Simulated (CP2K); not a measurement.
# CH4S (methanethiol) at HF/STO-3G

What is the vertical ionisation energy of CH4S (methanethiol) at HF/STO-3G? 

Program for the calculation: CP2K 2026.2.

4 further runs of the same task are left out: 1 that didn't finish, 3 set aside as unsound or not needed.

**Experimental background.**

From NIST CCCBDB, for the gas: vertical ionisation energy 9.44 eV.

The runs below are set against these values where they give the same quantity.

**1. Starting point**

The species is CH4S (6 atoms), meant as a singlet with charge 0. As SMILES, `CS`. The coordinates come from a PBE0-D4/def2-TZVP relaxation.

Bond lengths: C1–S2 1.806 Å, C1–H3 1.089 Å, C1–H4 1.090 Å, C1–H5 1.089 Å, S2–H6 1.342 Å. Angles: C1–S2–H6 97.1°, S2–C1–H3 111.5°, S2–C1–H4 106.2°, S2–C1–H5 111.5°, H3–C1–H4 108.6°, H3–C1–H5 110.3°, H4–C1–H5 108.6°.

**2. The energy at HF/STO-3G**

gas.inp reads:

```
&global
    project gas
    run_type ENERGY
    print_level MEDIUM
&end global
&force_eval
    method QS
    &dft
        basis_set_file_name ./sto_3g.basis
        potential_file_name POTENTIAL
        &qs
            method GAPW
            eps_default 1.0E-10
        &end qs
        &mgrid
            cutoff 280
            rel_cutoff 50
            ngrids 4
        &end mgrid
        &poisson
            periodic NONE
            poisson_solver MULTIPOLE
        &end poisson
        &scf
            scf_guess ATOMIC
            eps_scf 1.0E-07
            max_scf 80
            added_mos 10
            &diagonalization
                algorithm STANDARD
            &end diagonalization
            &mixing
                method DIRECT_P_MIXING
                alpha 0.4
            &end mixing
        &end scf
        &xc
            &xc_functional NONE
            &end xc_functional
            &hf
                fraction 1
                &screening
                    eps_schwarz 1.0E-10
                &end screening
                &memory
                    max_memory 1050
                &end memory
            &end hf
        &end xc
        &print
            &moments
                periodic F
                reference COM
                max_moment 1
            &end moments
            &mo ON
                energies T
                occupation_numbers T
                ndigits 6
                &each
                    qs_scf 0
                &end each
                add_last NUMERIC
            &end mo
            &lowdin ON
            &end lowdin
            &hirshfeld OFF
            &end hirshfeld
        &end print
    &end dft
    &subsys
        &cell
            abc 8.7 9.7 9.4
            periodic NONE
        &end cell
        &coord
            C     -0.144730    -0.282510    -0.375110
            S      0.565000     0.041950     1.253720
            H     -1.183620     0.040360    -0.430010
            H     -0.109440    -1.363350    -0.511920
            H      0.439040     0.186520    -1.166170
            H      0.433740     1.377050     1.229490
        &end coord
        &topology
            &center_coordinates
            &end center_coordinates
        &end topology
        &kind C
            basis_set STO-3G
            potential ALL
            lebedev_grid 194
            radial_grid 100
        &end kind
        &kind S
            basis_set STO-3G
            potential ALL
            lebedev_grid 194
            radial_grid 100
        &end kind
        &kind H
            basis_set STO-3G
            potential ALL
            lebedev_grid 194
            radial_grid 100
        &end kind
    &end subsys
&end force_eval
```

The run is started by

```bash
$ OMP_NUM_THREADS=1 cp2k.psmp -i gas.inp > gas.out 2>&1
```

The log of the run:

```text
CP2K| version string:                                       CP2K version 2026.2
[...]
 GLOBAL| Method name                                                        CP2K
[...]
 GLOBAL| Run type                                                         ENERGY
[...]
 *** WARNING in qs_environment.F:2210 :: More added MOs requested than     ***
 *** available. The full set of unoccupied MOs will be used. Use           ***
 *** 'ADDED_MOS -1' to always use all available MOs and to get rid of this ***
[...]
 DFT| Spin restricted Kohn-Sham (RKS) calculation                            RKS
 DFT| Multiplicity                                                             1
[...]
 DFT| Charge                                                                   0
[...]
 QS| Method:                                                                GAPW
[...]
 QS| Density cutoff [a.u.]:                                                140.0
[...]
 QS| Relative density cutoff [a.u.]:                                        25.0
[...]
                             - Atoms:                                          6
[...]
                             - Spherical basis functions:                     18
[...]
 Number of electrons:                                                         26
[...]
     1 P_Mix/Diag. 0.40E+00    0.4     1.14700310      -432.2543981187 -4.32E+02
[...]
    15 DIIS/Diag.  0.93E-07    0.1     0.00000003      -432.8964411738 -1.71E-13
  *** SCF run converged in    15 steps ***
[...]
  Overlap energy of the core charge distribution:               0.00000299284255
  Self energy of the core charge distribution:               -206.69813458336881
  Core Hamiltonian energy:                                   -227.37171103000597
  Hartree energy:                                              54.55104141233217
  Exchange-correlation energy:                                  0.00000000000000
  Hartree-Fock Exchange energy:                               -31.83748503267090
[...]
                     Mulliken Population Analysis
 #  Atom  Element  Kind  Atomic population                           Net charge
       1     C        1          6.266077                             -0.266077
       2     S        2         15.887061                              0.112939
       3     H        3          0.935752                              0.064248
       4     H        3          0.930785                              0.069215
       5     H        3          0.936086                              0.063914
       6     H        3          1.044239                             -0.044239
 # Total charge                             26.000000                 -0.000000
[...]
  Dipole moment [Debye]
    X= -0.3816144E+00 Y=  0.5185791E+00 Z= -0.7345396E+00  Total=      0.9767816
 ENERGY| Total FORCE_EVAL ( QS ) energy [hartree]           -432.896441173790777
[...]
```

It took 3.3 s on 1 thread of Arm Neoverse V2, shared host; peak memory 0.43 GiB.

**3. The doublet cation at the same level**

calc.inp reads:

```
&FORCE_EVAL
  METHOD QUICKSTEP
  &DFT
    BASIS_SET_FILE_NAME ./sto_3g.basis
    POTENTIAL_FILE_NAME POTENTIAL
    CHARGE 1
    MULTIPLICITY 2
    SPIN_POLARIZED T
    &QS
      METHOD GAPW
      EPS_DEFAULT 1.0E-10
    &END QS
    &MGRID
      CUTOFF 280
      REL_CUTOFF 50
      NGRIDS 4
    &END MGRID
    &POISSON
      PERIODIC NONE
      POISSON_SOLVER MULTIPOLE
    &END POISSON
    &SCF
      SCF_GUESS ATOMIC
      EPS_SCF 1.0E-07
      MAX_SCF 100
      ADDED_MOS 5
      &DIAGONALIZATION
        ALGORITHM STANDARD
      &END DIAGONALIZATION
      &MIXING
        METHOD DIRECT_P_MIXING
        ALPHA 0.4
      &END MIXING
    &END SCF
    &XC
      &XC_FUNCTIONAL NONE
      &END XC_FUNCTIONAL
      &HF
        FRACTION 1
        &SCREENING
          EPS_SCHWARZ 1.0E-10
        &END SCREENING
        &MEMORY
          MAX_MEMORY 1050
        &END MEMORY
      &END HF
    &END XC
    &PRINT
      &MOMENTS
        PERIODIC F
        REFERENCE COM
        MAX_MOMENT 1
      &END MOMENTS
      &MO ON
        ENERGIES T
        OCCUPATION_NUMBERS T
        NDIGITS 6
        &EACH
          QS_SCF 0
        &END EACH
        ADD_LAST NUMERIC
      &END MO
      &LOWDIN ON
      &END LOWDIN
      &HIRSHFELD OFF
      &END HIRSHFELD
    &END PRINT
  &END DFT
  &SUBSYS
    &CELL
      ABC 8.7 9.7 9.4
      PERIODIC NONE
    &END CELL
    &COORD
      SCALED T
      C    0.51891724   0.47016907   0.45543777
      S    0.60049540   0.50361856   0.62871755
      H    0.39950460   0.50345464   0.44959734
      H    0.52297356   0.35874227   0.44088351
      H    0.58601724   0.51852268   0.37128245
      H    0.58540805   0.64125773   0.62613989
    &END COORD
    &KIND C
      BASIS_SET STO-3G
      POTENTIAL ALL
      LEBEDEV_GRID 194
      RADIAL_GRID 100
    &END KIND
    &KIND S
      BASIS_SET STO-3G
      POTENTIAL ALL
      LEBEDEV_GRID 194
      RADIAL_GRID 100
    &END KIND
    &KIND H
      BASIS_SET STO-3G
      POTENTIAL ALL
      LEBEDEV_GRID 194
      RADIAL_GRID 100
    &END KIND
  &END SUBSYS
&END FORCE_EVAL

&GLOBAL
  PROJECT calc
  RUN_TYPE ENERGY
  PRINT_LEVEL MEDIUM
&END GLOBAL
```

The run is started by

```bash
$ OMP_NUM_THREADS=1 cp2k.psmp calc.inp > calc.out
```

The log of the run:

```text
CP2K| version string:                                       CP2K version 2026.2
[...]
 GLOBAL| Method name                                                        CP2K
[...]
 GLOBAL| Run type                                                         ENERGY
[...]
 DFT| Spin unrestricted (spin-polarized) Kohn-Sham calculation               UKS
 DFT| Multiplicity                                                             2
[...]
 DFT| Charge                                                                   1
[...]
 QS| Method:                                                                GAPW
[...]
 QS| Density cutoff [a.u.]:                                                140.0
[...]
 QS| Relative density cutoff [a.u.]:                                        25.0
[...]
                             - Atoms:                                          6
[...]
                             - Spherical basis functions:                     18
[...]
 Number of electrons:                                                         13
[...]
     1 P_Mix/Diag. 0.40E+00    0.5     0.51293873      -421.7994145834 -4.22E+02
[...]
    20 DIIS/Diag.  0.16E-06    0.2     0.00000007      -432.6749098425  1.53E-12
  *** SCF run converged in    20 steps ***
[...]
  Overlap energy of the core charge distribution:               0.00000299284392
  Self energy of the core charge distribution:               -206.69813458336881
  Core Hamiltonian energy:                                   -228.27481647587902
  Hartree energy:                                              55.49481169862985
  Exchange-correlation energy:                                  0.00000000000000
  Hartree-Fock Exchange energy:                               -31.37316533073010
[...]
  Ideal and single determinant S**2 :                    0.750000       0.758468
[...]
                     Mulliken Population Analysis
 #  Atom  Element  Kind  Atomic population (alpha,beta) Net charge  Spin moment
       1     C        1         3.078739     3.185275    -0.264014    -0.106536
       2     S        2         8.223628     7.102875     0.673496     1.120753
       3     H        3         0.434686     0.408315     0.156999     0.026371
       4     H        3         0.426014     0.420652     0.153333     0.005362
       5     H        3         0.434622     0.408210     0.157168     0.026411
       6     H        3         0.402310     0.474672     0.123017    -0.072362
 # Total charge and spin       13.000000    12.000000     1.000000     1.000000
[...]
  Dipole moment [Debye]
    X= -0.2687883E+00 Y=  0.1384677E+01 Z= -0.3115277E+00  Total=      1.4445165
 ENERGY| Total FORCE_EVAL ( QS ) energy [hartree]           -432.674909842543968
[...]
```

It took 5.7 s on 1 thread of Arm Neoverse V2, shared host; peak memory 0.45 GiB.

**4. Results**

Level: HF/STO-3G.

```
                                          quantity          value
                        singlet CH4S: total energy  -432.89644 Eh
                       singlet CH4S: dipole moment         0.98 D
                         singlet CH4S: HOMO energy       -7.06 eV
                         singlet CH4S: LUMO energy       12.58 eV
                       singlet CH4S: HOMO–LUMO gap       19.64 eV
                      doublet cation: total energy  -432.67491 Eh
doublet cation: HOMO energy (highest over α and β)      -19.20 eV
 doublet cation: LUMO energy (lowest over α and β)       -4.97 eV
                              doublet cation: ⟨S²⟩          0.758
vertical ionisation energy (to the doublet cation)       6.028 eV
```

In words: Removing an electron at fixed nuclei costs 6.03 eV (582 kJ/mol). The negative HOMO energy of the first species, 7.06 eV, lies 1.03 eV above that difference. The measured vertical value is 9.44 eV (NIST CCCBDB): this level is 3.41 eV (36 %) too low. In a minimal basis such a difference can be off by several eV, whatever the method.
